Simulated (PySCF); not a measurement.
B3LYP has the VWN-RPA correlation part, as in Gaussian. 

Method: B3LYP-D3(BJ)/def2-TZVP run with PySCF 2.14.0.

```python
import json, numpy as np
from pyscf import gto, dft
from fastk import lowrank_exchange
atoms = """
F      1.256330     0.157327    -0.463932
C      0.024240     0.032268     0.048226
F     -0.653935     1.162164    -0.195828
F     -0.595269    -0.978392    -0.576668
H      0.075166    -0.157422     1.120588
"""
def scf(charge, spin, dm0=None):
    mol = gto.M(atom=atoms, basis='def2-tzvp', ecp={}, charge=charge, spin=spin, verbose=4, max_memory=3780)
    mf = dft.KS(mol, xc='b3lyp').density_fit(auxbasis="def2-universal-jkfit")
    mf.disp = 'd3bj'
    mf.grids.level = 3
    mf.conv_tol = 1e-8
    mf.max_cycle = 60
    mf.kernel(dm0)
    if not mf.converged:
        mf = mf.newton().run(mf.mo_coeff, mf.mo_occ).undo_soscf()
    return mf
mf = scf(0, 0)
lowrank_exchange(mf)  # same exchange matrices as the stock routine, built faster for response steps
e, occ = np.ravel(mf.mo_energy), np.ravel(mf.mo_occ)
ev = 27.211386245988
occupied, empty = np.sort(e[occ > 0]) * ev, np.sort(e[occ == 0]) * ev
print("highest occupied levels (eV):", np.round(occupied[-6:], 3))
print("lowest empty levels (eV):", np.round(empty[:6], 3))
res = dict(converged=bool(mf.converged), energy=mf.e_tot, dispersion=float(mf.get_dispersion()) if mf.do_disp() else 0.0, nlc=bool(mf.do_nlc()), nao=mf.mol.nao, cycles=mf.cycles,
           occupied=occupied[-8:].tolist(), empty=empty[:8].tolist(), dipole=mf.dip_moment().tolist(), s2=float(mf.spin_square()[0]),
           mulliken=mf.mulliken_pop(verbose=3)[1].tolist(), meta_lowdin=mf.mulliken_meta(verbose=3)[1].tolist())
mf.grids = dft.gen_grid.Grids(mf.mol).set(level=1).build()  # coarser grid for the response steps
for singlet, n in ((True, 6), (False, 3)):
    td = mf.TDA(); td.singlet = singlet; td.nstates = n; td.conv_tol = 1e-4; td.kernel(); td.analyze(verbose=3)
    res["singlets" if singlet else "triplets"] = dict(e=(td.e * ev).tolist(), converged=np.ravel(td.converged).tolist(), f=td.oscillator_strength().tolist() if singlet else None)
json.dump(res, open("result.json", "w"))
```

Output (fastk is a local helper that only speeds up exchange builds; the second block of atomic charges is the meta-Löwdin one):

```
nuclear repulsion = 133.142023997146
number of shells = 48
number of NR pGTOs = 192
number of NR cGTOs = 130
basis = def2-tzvp
ecp = {}

******** <class 'pyscf.df.df_jk.DFRKS'> ********
method = DFRKS
initial guess = minao
damping factor = 0
level_shift factor = 0
DIIS = <class 'pyscf.scf.diis.CDIIS'>
diis_start_cycle = 1
diis_space = 8
diis_damp = 0
SCF conv_tol = 1e-08
SCF conv_tol_grad = None
SCF max_cycles = 60
direct_scf = False
XC library pyscf.dft.libxc version 7.1.2
    S. Lehtola, C. Steigemann, M. J. T. Oliveira, and M. A. L. Marques,  SoftwareX 7, 1–5 (2018)
XC functionals = b3lyp
    P. J. Stephens, F. J. Devlin, C. F. Chabalowski, and M. J. Frisch,  J. Phys. Chem. 98, 11623 (1994)
radial grids:
    Treutler-Ahlrichs [JCP 102, 346 (1995); DOI:10.1063/1.469408] (M4) radial grids

becke partition: Becke, JCP 88, 2547 (1988); DOI:10.1063/1.454033
grids dens level: 3
symmetrized grids: False
small_rho_cutoff = 0
Initial guess from minao.
tot grids = 66712
******** <class 'pyscf.df.df.DF'> ********
auxbasis = def2-universal-jkfit
Calc dispersion correction with DFTD3.
Parameters: xc=b3lyp, version=d3bj, atm=False
init E= -338.85619742953
  HOMO = -0.406932082918019  LUMO = 0.073476087389972  gap/eV = 13.07257
cycle= 1 E= -338.275896927085  delta_E= 0.58  |g|= 0.887  |ddm|= 1.68
  HOMO = -0.351553119240666  LUMO = 0.0107383986022711  gap/eV = 9.85845
cycle= 2 E= -338.097380717706  delta_E= 0.179  |g|= 1.44  |ddm|= 0.914
  HOMO = -0.412259401978128  LUMO = 0.054276573080223  gap/eV = 12.69509
cycle= 3 E= -338.396423861714  delta_E= -0.299  |g|= 0.0251  |ddm|= 0.551
  HOMO = -0.408930661620707  LUMO = 0.0556869215364095  gap/eV = 12.64289
cycle= 4 E= -338.396495486529  delta_E= -7.16e-05  |g|= 0.0123  |ddm|= 0.0192
  HOMO = -0.410581398090617  LUMO = 0.0552688810221795  gap/eV = 12.67643
cycle= 5 E= -338.396515748017  delta_E= -2.03e-05  |g|= 0.00242  |ddm|= 0.00796
  HOMO = -0.410240853740705  LUMO = 0.0554277898830087  gap/eV = 12.67149
cycle= 6 E= -338.396516938428  delta_E= -1.19e-06  |g|= 0.000227  |ddm|= 0.00176
  HOMO = -0.410279257825523  LUMO = 0.0554110430798858  gap/eV = 12.67208
cycle= 7 E= -338.396516948084  delta_E= -9.66e-09  |g|= 8.44e-05  |ddm|= 0.00019
  HOMO = -0.410275473072109  LUMO = 0.0554120644793059  gap/eV = 12.67200
Extra cycle  E= -338.396516946717  delta_E= 1.37e-09  |g|= 0.000131  |ddm|= 8.7e-05
converged SCF energy = -338.396516946717
highest occupied levels (eV): [-13.175 -13.175 -12.224 -12.223 -11.634 -11.164]
lowest empty levels (eV): [1.508 2.617 2.619 3.332 6.198 6.501]
Calc dispersion correction with DFTD3.
Parameters: xc=b3lyp, version=d3bj, atm=False
Dipole moment(X, Y, Z, Debye):  0.07489, -0.27946,  1.57796
 ** Mulliken atomic charges  **
charge of    0F =     -0.18040
charge of    1C =      0.46533
charge of    2F =     -0.18041
charge of    3F =     -0.18035
charge of    4H =      0.07583
 ** Mulliken atomic charges  **
charge of    0F =     -0.27291
charge of    1C =      0.69694
charge of    2F =     -0.27293
charge of    3F =     -0.27288
charge of    4H =      0.12179
tot grids = 23552

******** <class 'pyscf.tdscf.rks.TDA'> for <class 'pyscf.df.df_jk.DFRKS'> ********
nstates = 6 singlet
deg_eia_thresh = 1.000e-03
wfnsym = None
conv_tol = 0.0001
eigh lindep = 1e-12
eigh level_shift = 0
eigh max_cycle = 100

Excitation energies (eV)
[11.6961271  11.93997308 12.36207133 12.36318852 12.56265377 12.56343034]

** Singlet excitation energies and oscillator strengths **
Excited State   1:     11.69613 eV    106.00 nm  f=0.1174
Excited State   2:     11.93997 eV    103.84 nm  f=0.0000
Excited State   3:     12.36207 eV    100.29 nm  f=0.0146
Excited State   4:     12.36319 eV    100.28 nm  f=0.0146
Excited State   5:     12.56265 eV     98.69 nm  f=0.0242
Excited State   6:     12.56343 eV     98.69 nm  f=0.0241

******** <class 'pyscf.tdscf.rks.TDA'> for <class 'pyscf.df.df_jk.DFRKS'> ********
nstates = 3 triplet
deg_eia_thresh = 1.000e-03
wfnsym = None
conv_tol = 0.0001
eigh lindep = 1e-12
eigh level_shift = 0
eigh max_cycle = 100

Excitation energies (eV)
[10.6851882  11.60173233 11.60355472]

** Triplet excitation energies and oscillator strengths **
Excited State   1:     10.68519 eV    116.03 nm  f=0.0000
Excited State   2:     11.60173 eV    106.87 nm  f=0.0000
Excited State   3:     11.60355 eV    106.85 nm  f=0.0000
```

Cost: around 30 core-seconds (rough).
